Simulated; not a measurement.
**BSiPH (sextet): correlated methods under varied settings**

What do other methods and options give for BSiPH (sextet) at this geometry, and how long do they take?

Program: an electronic-structure code, Gaussian basis. Level of theory: the settings change from run to run. These are calculated values, not measurements.

23 further runs of the same task are left out: 8 that didn't finish, 15 set aside as unsound or not needed. Runs told in other sessions of the task aren't counted.

**1. The system**

The geometry is a PBE0/def2-TZVP stationary point (not a proven minimum) of the parent state, kept for this charge and spin.

4 atoms, charge 0, spin multiplicity 6.

Atoms are counted from 1 here; the program's logs count them from 0.

Bond lengths: B1–Si2 1.805 Å, B1–H4 1.177 Å, Si2–P3 2.101 Å. Angles: Si2–B1–H4 180.0°, B1–Si2–P3 180.0°.

**2. BCCD/6-31G**

File in.yaml:

```yaml
crystal:
  periodic: [false, false, false]
  atoms:
    - {symbol: B, position_ang: [0.000000, 0.000000, 1.133575]}
    - {symbol: Si, position_ang: [0.000000, 0.000000, -0.671725]}
    - {symbol: P, position_ang: [0.000000, 0.000000, -2.772825]}
    - {symbol: H, position_ang: [0.000000, 0.000000, 2.310975]}
basis:
  gaussian: {orbitals: 6-31G, point_charges: [{charge: -0.50, position_ang: [3.054, 0.426, -0.772]}]}
magnetization: {spin_polarized: true, initial_magnetization: 5}
hamiltonian: {xc: {name: B3LYP}}
correlation: {method: bccd, electrons: valence}
scf: {omitted_lower_state_checks: [cluster_reference]}
output: {forces: true}
```

The run is started by

```bash
> dft run in.yaml --threads 1 --pin off --events-out ev --progress --plain --max-ram 2393MiB
```

Standard output:

```text
Functional definition: B3LYP
  name "B3LYP"
  cite "Stephens, Devlin, Chabalowski & Frisch, J. Phys. Chem. 98, 11623 (1994) doi:10.1021/j100096a001"
  cite "Becke, Phys. Rev. A 38, 3098 (1988) doi:10.1103/PhysRevA.38.3098"
  cite "Lee, Yang & Parr, Phys. Rev. B 37, 785 (1988) doi:10.1103/PhysRevB.37.785"
  cite "Vosko, Wilk & Nusair, Can. J. Phys. 58, 1200 (1980) doi:10.1139/p80-159"
  parameter a0 = 0.2
  parameter ax = 0.72
  parameter ac = 0.81
  exchange = (1 - a0 - ax)*slater_x + ax*b88_x + a0*exact_x
  correlation = (1 - ac)*vwn_rpa_c + ac*lyp_c
these checks for a lower state are left out or cut short: cluster_reference
438 factors; integrals over basis functions are off by at most 2.3e-4 eV
mean field evaluation 1: about -17847.7521 eV, gradient 1.4e1 eV
mean field evaluation 2: about -17847.8200 eV, gradient 1.4e1 eV
mean field evaluation 4: about -17849.4137 eV, gradient 2.8e0 eV
mean field evaluation 8: about -17849.4949 eV, gradient 1.9e-1 eV
mean field evaluation 16: about -17849.4962 eV, gradient 8.8e-4 eV
mean field evaluation 32: about -17849.3443 eV, gradient 1.4e0 eV
mean field -17849.49615284 eV, -655.9568847939 hartree, gradient 8.1e-6 eV, S^2 8.753035; 5 other end points of the search recorded, 0 dependent functions left out
11 core orbitals not correlated: weight in the atoms' cores, before any rotation towards them, 1.000 or more for the frozen orbitals, at most 0.000 for the correlated occupied ones
reference -17812.36881581 eV, -654.5924803236 hartree; 9, 4 occupied and 17, 22 virtual orbitals, 438 factors
second order -2.75245908 eV of doubles, -0.20376739 eV of singles
cycle   1  -3.35803380 eV  change   -4.1e-1 eV  update   7.4e-2
cycle   2  -3.52654217 eV  change   -1.7e-1 eV  update   2.7e-2
cycle   3  -3.58719335 eV  change   -6.1e-2 eV  update   1.3e-2
cycle   4  -3.58858951 eV  change   -1.4e-3 eV  update   4.6e-3
cycle   5  -3.58914277 eV  change   -5.5e-4 eV  update   2.9e-3
cycle   6  -3.58926284 eV  change   -1.2e-4 eV  update   2.4e-3
cycle   7  -3.58895081 eV  change    3.1e-4 eV  update   1.9e-3
cycle   8  -3.58885527 eV  change    9.6e-5 eV  update   1.1e-3
cycle   9  -3.58846664 eV  change    3.9e-4 eV  update   4.6e-4
cycle  10  -3.58848418 eV  change   -1.8e-5 eV  update   2.1e-4
cycle  11  -3.58851860 eV  change   -3.4e-5 eV  update   1.1e-4
cycle  12  -3.58850117 eV  change    1.7e-5 eV  update   6.7e-5
cycle  13  -3.58848307 eV  change    1.8e-5 eV  update   4.0e-5
cycle  14  -3.58846253 eV  change    2.1e-5 eV  update   2.0e-5
cycle  15  -3.58846166 eV  change    8.7e-7 eV  update   9.8e-6
cycle  16  -3.58846095 eV  change    7.2e-7 eV  update   4.5e-6
cycle  17  -3.58846182 eV  change   -8.8e-7 eV  update   2.3e-6
cycle  18  -3.58846183 eV  change  -4.2e-10 eV  update   1.2e-6
cycle  19  -3.58846160 eV  change    2.2e-7 eV  update   8.9e-7
cycle  20  -3.58846162 eV  change   -2.1e-8 eV  update   6.8e-7
cycle  21  -3.58846170 eV  change   -8.2e-8 eV  update   5.3e-7
cycle  22  -3.58846180 eV  change   -9.6e-8 eV  update   3.6e-7
cycle  23  -3.58846195 eV  change   -1.5e-7 eV  update   2.2e-7
the calculation of the forces begins
Total energy: -17815.95727775 eV, -654.7243538679 hartree
Atom 0 at     0.000000     0.000000     1.133575 Å, force    -0.061649    -0.008599     3.284719 eV/Å
Atom 1 at     0.000000     0.000000    -0.671725 Å, force    -0.926001    -0.129167     3.901416 eV/Å
Atom 2 at     0.000000     0.000000    -2.772825 Å, force     0.753872     0.105157    -7.866951 eV/Å
Atom 3 at     0.000000     0.000000     2.310975 Å, force     0.531585     0.074150     0.706956 eV/Å
Dipole moment:     0.328675     0.045847     0.357435 e Å
Checks for a lower state left out: cluster_reference
```

Run time: 3.2 s. Hardware: 1 thread of Intel Xeon 6975P-C, shared host.

From the report: ⟨S²⟩ of the determinant 8.753 (pure sextet: 8.75); correlation -3.5885 eV; largest double amplitude 0.09.

**3. CCSD on ROHF/cc-pVDZ**

File in.yaml:

```yaml
crystal:
  periodic: [false, false, false]
  atoms:
    - {symbol: B, position_ang: [0.000000, 0.000000, 1.133575]}
    - {symbol: Si, position_ang: [0.000000, 0.000000, -0.671725]}
    - {symbol: P, position_ang: [0.000000, 0.000000, -2.772825]}
    - {symbol: H, position_ang: [0.000000, 0.000000, 2.310975]}
basis:
  gaussian: {orbitals: cc-pVDZ}
magnetization: {spin_polarized: false, initial_magnetization: 5}
correlation: {method: ccsd, electrons: outside_noble_gas, diis_vectors: 12}
accuracy: high
output: {forces: true}
```

Same command.

Standard output:

```text
Functional definition: HF
  name "HF"
  cite "Fock, Z. Phys. 61, 126 (1930) doi:10.1007/BF01340294"
  parent pbe
  exchange = exact_x
  correlation = 0
1076 factors; integrals over basis functions are off by at most 3.6e-9 eV
mean field evaluation 1: about -17813.5492 eV, gradient 1.1e1 eV
mean field evaluation 2: about -17813.5986 eV, gradient 1.1e1 eV
mean field evaluation 4: about -17814.9322 eV, gradient 1.9e0 eV
mean field evaluation 8: about -17814.9756 eV, gradient 2.3e-1 eV
mean field evaluation 16: about -17814.9766 eV, gradient 2.3e-7 eV
mean field evaluation 32: about -17814.9946 eV, gradient 4.4e-7 eV
mean field evaluation 64: about -17814.9766 eV, gradient 5.7e-2 eV
mean field evaluation 96: about -17813.5782 eV, gradient 9.2e0 eV
mean field evaluation 128: about -17814.5442 eV, gradient 5.8e-2 eV
mean field evaluation 160: about -17814.9902 eV, gradient 1.4e-1 eV
mean field evaluation 192: about -17814.5442 eV, gradient 5.5e-4 eV
mean field evaluation 224: about -17813.0876 eV, gradient 2.7e0 eV
mean field evaluation 256: about -17812.7027 eV, gradient 1.1e-3 eV
mean field evaluation 288: about -17812.7227 eV, gradient 2.1e-3 eV
mean field evaluation 320: about -17811.9644 eV, gradient 1.4e-3 eV
mean field evaluation 352: about -17811.8946 eV, gradient 1.3e0 eV
mean field evaluation 384: about -17814.5435 eV, gradient 1.6e-1 eV
mean field evaluation 416: about -17812.5199 eV, gradient 3.0e0 eV
mean field evaluation 448: about -17812.2879 eV, gradient 1.7e-2 eV
mean field evaluation 480: about -17811.8446 eV, gradient 3.4e-2 eV
mean field evaluation 512: about -17811.9631 eV, gradient 2.4e-1 eV
mean field evaluation 544: about -17811.9644 eV, gradient 6.0e-4 eV
mean field evaluation 576: about -17812.7018 eV, gradient 8.8e-2 eV
mean field evaluation 608: about -17812.2879 eV, gradient 6.0e-3 eV
mean field evaluation 640: about -17808.2547 eV, gradient 5.0e0 eV
mean field evaluation 672: about -17808.8184 eV, gradient 3.3e-3 eV
mean field evaluation 704: about -17810.6865 eV, gradient 9.2e0 eV
mean field evaluation 736: about -17814.5442 eV, gradient 9.0e-4 eV
mean field evaluation 768: about -17812.6982 eV, gradient 2.0e-1 eV
mean field evaluation 800: about -17811.9732 eV, gradient 4.5e0 eV
mean field evaluation 832: about -17811.8815 eV, gradient 1.4e0 eV
mean field evaluation 864: about -17811.8446 eV, gradient 2.3e-4 eV
mean field evaluation 896: about -17811.8446 eV, gradient 7.3e-4 eV
mean field -17814.99460275 eV, -654.6889762142 hartree, gradient 2.7e-8 eV, S^2 8.750000; 16 other end points of the search recorded, 0 dependent functions left out
mean field evaluation 928: about -17815.2151 eV, gradient 2.6e-1 eV
mean field evaluation 960: about -17814.9983 eV, gradient 5.7e-1 eV
determinant -17814.99460275 eV, -654.6889762142 hartree, with singles and doubles -17821.86428306 eV, -654.9414323088 hartree
determinant -17814.97657707 eV, -654.6883137824 hartree, with singles and doubles -17821.93469543 eV, -654.9440199159 hartree
determinant -17814.54420977 eV, -654.6724245772 hartree, with singles and doubles -17821.39719468 eV, -654.9242671276 hartree
determinant -17812.72274128 eV, -654.6054868449 hartree, with singles and doubles -17819.91278690 eV, -654.8697161480 hartree
determinant -17812.70266978 eV, -654.6047492309 hartree, with singles and doubles -17819.97750492 eV, -654.8720944912 hartree
determinant -17812.28790770 eV, -654.5895070056 hartree, with singles and doubles -17819.40792132 eV, -654.8511626800 hartree
determinant -17811.96435244 eV, -654.5776165690 hartree, with singles and doubles -17819.08534094 eV, -654.8393080698 hartree
determinant -17811.84459703 eV, -654.5732156391 hartree, with singles and doubles -17818.56414387 eV, -654.8201544305 hartree
determinant -17814.99460275 eV, -654.6889762142 hartree, with singles and doubles -17821.92078111 eV, -654.9435085740 hartree
determinant -17814.97657707 eV, -654.6883137824 hartree, with singles and doubles -17821.93478282 eV, -654.9440231274 hartree
determinant -17814.54420977 eV, -654.6724245772 hartree, with singles and doubles -17821.39801469 eV, -654.9242972625 hartree
11 core orbitals not correlated: weight in the atoms' cores, before any rotation towards them, 1.000 or more for the frozen orbitals, at most 0.000 for the correlated occupied ones
reference -17814.97657707 eV, -654.6883137824 hartree; 9, 4 occupied and 35, 40 virtual orbitals, 1076 factors
second order -5.69300123 eV of doubles, -0.11468515 eV of singles
cycle   1  -6.95820422 eV  change    1.5e-6 eV  update   2.7e-6
cycle   2  -6.95820449 eV  change   -2.7e-7 eV  update   1.6e-6
cycle   3  -6.95820420 eV  change    2.9e-7 eV  update   9.5e-7
cycle   4  -6.95820412 eV  change    8.1e-8 eV  update   2.6e-7
cycle   5  -6.95820415 eV  change   -3.2e-8 eV  update   1.1e-7
cycle   6  -6.95820419 eV  change   -3.4e-8 eV  update   4.9e-8
cycle   7  -6.95820420 eV  change   -1.1e-8 eV  update   2.9e-8
cycle   8  -6.95820407 eV  change    1.3e-7 eV  update   9.4e-8
cycle   9  -6.95820406 eV  change    1.2e-8 eV  update   3.2e-8
cycle  10  -6.95820405 eV  change    7.6e-9 eV  update   1.0e-8
cycle  11  -6.95820405 eV  change   7.9e-10 eV  update   3.9e-9
cycle  12  -6.95820405 eV  change  -9.5e-10 eV  update   1.5e-9
cycle  13  -6.95820405 eV  change   -1.1e-9 eV  update  7.0e-10
the calculation of the forces begins
Total energy: -17821.93478112 eV, -654.9440230649 hartree
Atom 0 at     0.000000     0.000000     1.133575 Å, force     0.000000    -0.000000     2.869525 eV/Å
Atom 1 at     0.000000     0.000000    -0.671725 Å, force     0.000000    -0.000000     2.984500 eV/Å
Atom 2 at     0.000000     0.000000    -2.772825 Å, force    -0.000000     0.000000    -6.658840 eV/Å
Atom 3 at     0.000000     0.000000     2.310975 Å, force    -0.000000     0.000000     0.804815 eV/Å
Dipole moment:    -0.000000     0.000000     0.104399 e Å
```

It took 21 s on 1 thread of Intel Xeon 6975P-C, shared host; peak memory 0.29 GiB.

From the report: correlation -6.9582 eV; T1 0.023; largest double amplitude 0.08.

(Continued in part 2 of 2.)
